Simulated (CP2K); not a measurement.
# A workflow on MgH (SMILES [MgH])

Wanted: a structure relaxation (GFN2-xTB), then molecular dynamics (GFN2-xTB) of MgH. 

Program for the calculation: CP2K 2026.2.

1 further run of the same task is left out (it didn't finish).

**The experiment to reproduce.**

Huber and Herzberg, Constants of Diatomic Molecules quotes, for the gas: bond length 1.7297 Å.

The results are compared with them further down.

### Step 1. The system as given

The species is MgH (2 atoms), meant as a doublet with charge 0. As SMILES, `[MgH]`. The shape comes from GFN2-xTB, which is rough for such elements, and wasn't checked as a minimum. The run starts from this shape.

Bond lengths: Mg1–H2 1.845 Å.

### Step 2. A geometry optimisation at GFN2-xTB (run 1)

Contents of molecule.pdb:

```
HETATM    1 Mg   MOL A   1      -0.786   0.258  -0.408  1.00  0.00          MG
HETATM    2 H    MOL A   1       0.786  -0.258   0.408  1.00  0.00           H
END
```

Contents of mol.inp:

```
&GLOBAL
  PROJECT mol
  RUN_TYPE GEO_OPT
  PRINT_LEVEL LOW
&END GLOBAL

&MOTION
  &GEO_OPT
    OPTIMIZER LBFGS
    MAX_ITER 100
    MAX_FORCE 4.5E-04
    RMS_FORCE 3.0E-04
  &END GEO_OPT
  ! extra output
  &PRINT
    &TRAJECTORY
      &EACH
        GEO_OPT 1
      &END EACH
    &END TRAJECTORY
    &FORCES ON
      &EACH
        GEO_OPT 1
      &END EACH
    &END FORCES
    &RESTART OFF
    &END RESTART
    &RESTART_HISTORY OFF
    &END RESTART_HISTORY
  &END PRINT
&END MOTION

&FORCE_EVAL
  METHOD QUICKSTEP
  &DFT
    MULTIPLICITY 2
    SPIN_POLARIZED T
    &QS
      METHOD XTB
      EPS_DEFAULT 1.0E-10
      &XTB
        GFN_TYPE TBLITE
        &TBLITE
          METHOD GFN2
        &END TBLITE
        CHECK_ATOMIC_CHARGES F
      &END XTB
    &END QS
    &POISSON
      PERIODIC NONE
      POISSON_SOLVER ANALYTIC
    &END POISSON
    &SCF
      SCF_GUESS ATOMIC
      EPS_SCF 1.0E-07
      MAX_SCF 150
      ADDED_MOS 8
      &DIAGONALIZATION
        ALGORITHM STANDARD
      &END DIAGONALIZATION
      &MIXING
        METHOD DIRECT_P_MIXING
        ALPHA 0.4
      &END MIXING
      &SMEAR ON
        METHOD FERMI_DIRAC
        ELECTRONIC_TEMPERATURE [K] 300
      &END SMEAR
    &END SCF
    ! extra output
    &PRINT
      &MOMENTS
        PERIODIC F
        REFERENCE COM
        MAX_MOMENT 1
      &END MOMENTS
      &MULLIKEN OFF
      &END MULLIKEN
      &HIRSHFELD OFF
      &END HIRSHFELD
    &END PRINT
  &END DFT
  &SUBSYS
    ! vacuum box
    &CELL
      ABC 9.6 8.5 8.8
      PERIODIC NONE
    &END CELL
    &TOPOLOGY
      COORD_FILE_NAME molecule.pdb
      COORD_FILE_FORMAT PDB
      CONN_FILE_FORMAT OFF
      &CENTER_COORDINATES
      &END CENTER_COORDINATES
    &END TOPOLOGY
  &END SUBSYS
&END FORCE_EVAL
```

Command:

```sh
OMP_NUM_THREADS=1 cp2k.psmp -i mol.inp > mol.out 2>&1
```

Output:

```text
CP2K| version string:                                       CP2K version 2026.2
[...]
 GLOBAL| Method name                                                        CP2K
[...]
 GLOBAL| Run type                                                        GEO_OPT
[...]
                             - Atoms:                                          2
[...]
                             - Spherical basis functions:                     10
[...]
 Number of electrons:                                                          2
[...]
  *** SCF run converged in    13 steps ***
[...]
 ENERGY| Total FORCE_EVAL ( QS ) energy [hartree]             -0.992664883524846
[...]
 OPT| Step number                                                              1
[...]
 OPT| Total energy [hartree]                                       -0.9926655226
[...]
 OPT| Step number                                                              2
[...]
 OPT| Total energy [hartree]                                       -0.9926656159
[...]
 ***                    GEOMETRY OPTIMIZATION COMPLETED                      ***
[...]
  *** SCF run converged in     2 steps ***
[...]
  Fermi energy:                                                -0.27043175243717
[...]
 TB_DIPOLE| Moment [Debye]         -2.42136913       0.79480055      -1.25689390
 TB_DIPOLE| Derivative [a.u.]       0.00000000       0.00000000       0.00000000
 ENERGY| Total FORCE_EVAL ( QS ) energy [hartree]             -0.992665615922324
[...]
```

It took 0.54 s on 1 thread of Arm Neoverse N1, shared host; peak memory 0.14 GiB.

The path in brief:

```
step  energy from the first frame kept (eV)  largest force (eV/Å)
   1                                 0.0000                0.0039
   2                                 0.0000                0.0000
   3                                 0.0000                0.0000
```

After the run. Bond lengths: Mg1–H2 1.848 Å.

### Step 3. A short trajectory at GFN2-xTB (NVE dynamics) (run 2)

Contents of molecule.xyz:

```xyz
2

Mg     4.012453     4.508508     3.991197
H      5.587547     3.991492     4.808803
```

Contents of run.py:

```python
import numpy as np
from ase.io import read
from ase.calculators.cp2k import CP2K
from ase import units
from ase.md.verlet import VelocityVerlet
from ase.md.velocitydistribution import MaxwellBoltzmannDistribution, Stationary, ZeroRotation

atoms = read("molecule.xyz")
atoms.set_cell([9.6, 8.5, 8.8])
atoms.center()
cp2k_input = """
&FORCE_EVAL
   METHOD Quickstep
   &DFT
      MULTIPLICITY 2
      UKS T
      # Quickstep
      &QS
         METHOD XTB
         EPS_DEFAULT 1.0E-10
         &XTB
            GFN_TYPE TBLITE
            &TBLITE
               METHOD GFN2
            &END TBLITE
            CHECK_ATOMIC_CHARGES F
         &END XTB
      &END QS
      # isolated system
      &POISSON
         PERIODIC NONE
         POISSON_SOLVER ANALYTIC
      &END POISSON
      &SCF
         SCF_GUESS ATOMIC
         EPS_SCF 1.0E-07
         MAX_SCF 150
         ADDED_MOS 8
         &DIAGONALIZATION
            ALGORITHM STANDARD
         &END DIAGONALIZATION
         &MIXING
            METHOD DIRECT_P_MIXING
            ALPHA 0.4
         &END MIXING
         &SMEAR ON
            METHOD FERMI_DIRAC
            ELECTRONIC_TEMPERATURE [K] 300
         &END SMEAR
      &END SCF
      # extra output
      &PRINT
         &MOMENTS
            PERIODIC F
            REFERENCE COM
            MAX_MOMENT 1
         &END MOMENTS
         &MULLIKEN OFF
         &END MULLIKEN
         &HIRSHFELD OFF
         &END HIRSHFELD
      &END PRINT
   &END DFT
   # structure
   &SUBSYS
   &END SUBSYS
&END FORCE_EVAL
"""
calculator = CP2K(command="cp2k.psmp -s", label="calc", inp=cp2k_input, basis_set=None, basis_set_file=None, potential_file=None, pseudo_potential=None, xc=None, cutoff=None, max_scf=None, charge=None, uks=False,
            force_eval_method=None, print_level="LOW", poisson_solver=None, stress_tensor=False)
atoms.calc = calculator
MaxwellBoltzmannDistribution(atoms, temperature_K=300, rng=np.random.default_rng(355))
Stationary(atoms)
ZeroRotation(atoms)
dyn = VelocityVerlet(atoms, timestep=1 * units.fs, trajectory="md.traj")
def report():
    print(f"{dyn.nsteps:4d} {atoms.get_potential_energy():16.6f} {atoms.get_kinetic_energy():10.6f} {atoms.get_temperature():8.1f}")
dyn.attach(report)
print("step   Epot/eV   Ekin/eV   T/K")
dyn.run(50)
```

Command:

```sh
OMP_NUM_THREADS=1 python run.py
```

Output (excerpt; [...] marks lines left out):

```text
run.py:72: DeprecationWarning: Use thermalize_momenta
  MaxwellBoltzmannDistribution(atoms, temperature_K=300, rng=np.random.default_rng(355))
step   Epot/eV   Ekin/eV   T/K
   0       -27.011805   0.054945    212.5
   1       -27.010216   0.053400    206.6
   2       -27.005887   0.049131    190.0
   3       -26.999625   0.042932    166.1
   4       -26.992311   0.035678    138.0
   5       -26.984766   0.028178    109.0
   6       -26.977622   0.021062     81.5
   7       -26.971272   0.014724     57.0
   8       -26.965916   0.009374     36.3
   9       -26.961665   0.005129     19.8
  10       -26.958625   0.002095      8.1
  11       -26.956902   0.000377      1.5
  12       -26.956575   0.000051      0.2
  13       -26.957660   0.001133      4.4
  14       -26.960105   0.003572     13.8
  15       -26.963811   0.007272     28.1
  16       -26.968670   0.012125     46.9
  17       -26.974578   0.018025     69.7
  18       -26.981391   0.024818     96.0
  19       -26.988815   0.032205    124.6
  20       -26.996328   0.039664    153.4
  21       -27.003185   0.046458    179.7
  22       -27.008514   0.051725    200.1
  23       -27.011456   0.054614    211.3
  24       -27.011310   0.054435    210.6
  25       -27.007685   0.050805    196.5
  26       -27.000654   0.043806    169.4
[... 11 lines of this table left out ...]
  38       -27.009639   0.052757    204.1
  39       -27.011782   0.054917    212.4
  40       -27.010561   0.053740    207.9
  41       -27.006518   0.049755    192.5
  42       -27.000439   0.043739    169.2
  43       -26.993205   0.036565    141.4
  44       -26.985650   0.029058    112.4
  45       -26.978433   0.021871     84.6
  46       -26.971976   0.015427     59.7
  47       -26.966495   0.009953     38.5
  48       -26.962108   0.005571     21.6
  49       -26.958919   0.002388      9.2
  50       -26.957034   0.000509      2.0
```

calc.out (excerpt; [...] marks lines left out):

```text
CP2K| version string:                                       CP2K version 2026.2
[...]
 GLOBAL| Method name                                                        CP2K
[...]
 GLOBAL| Run type                                                   ENERGY_FORCE
[...]
 *** WARNING in qs_kind_types.F:2330 :: Information provided in the input ***
 *** file regarding BASIS for KIND <Mg> will be ignored!                  ***
 *** WARNING in qs_kind_types.F:2330 :: Information provided in the input ***
 *** file regarding BASIS for KIND <H> will be ignored!                   ***
[...]
  *** SCF run converged in     9 steps ***
[...]
  Fermi energy:                                                -0.28078529379377
[...]
 TB_DIPOLE| Moment [Debye]         -2.70114308       0.88663546      -1.40211999
 TB_DIPOLE| Derivative [a.u.]       0.00000000       0.00000000       0.00000000
 ENERGY| Total FORCE_EVAL ( QS ) energy [hartree]             -0.991176052352605
[...]
 Number of electrons:                                                          2
[...]
```

It took 3.3 s on 1 thread of Arm Neoverse N1, shared host; peak memory 0.14 GiB.

Steps, from the record of the run:

```
step  potential energy change (eV)  largest force (eV/Å)  temperature (K)
   0                        0.0000                0.0000              213
   3                        0.0122                0.2363              166
   6                        0.0342                0.3311               81
   9                        0.0501                0.3617               20
  12                        0.0552                0.3772                0
  15                        0.0480                0.3566               28
  18                        0.0304                0.3226               96
  21                        0.0086                0.2044              180
  24                        0.0005                0.0560              211
  27                        0.0209                0.4092              132
  30                        0.0512                0.6925               16
  33                        0.0481                0.6670               28
  36                        0.0166                0.3585              149
  39                        0.0000                0.0120              212
  42                        0.0114                0.2297              169
  45                        0.0334                0.3295               85
  48                        0.0497                0.3606               22
  50                        0.0548                0.3756                2
```

### Step 4. Outcome

| quantity | value |
| --- | --- |
| run 1, GFN2-xTB: total energy at the end | -0.99267 Eh |
| run 1, GFN2-xTB: dipole moment (from atomic charges alone) | 2.84 D |
| run 1, GFN2-xTB: bond length | 1.848 Å |
| run 2, GFN2-xTB: potential energy of the last frame | -0.99065 Eh |

**Reading.** The dipole (run 1, GFN2-xTB) comes from point charges on the atoms alone, without atomic dipoles, so it is partial. The optimisation (run 1, GFN2-xTB) took 2 steps and changed the energy by -0.000 eV. At GFN2-xTB: The measured bond length is 1.730 Å (Huber and Herzberg, Constants of Diatomic Molecules); the computed value is 0.119 Å (7 %) too high. 
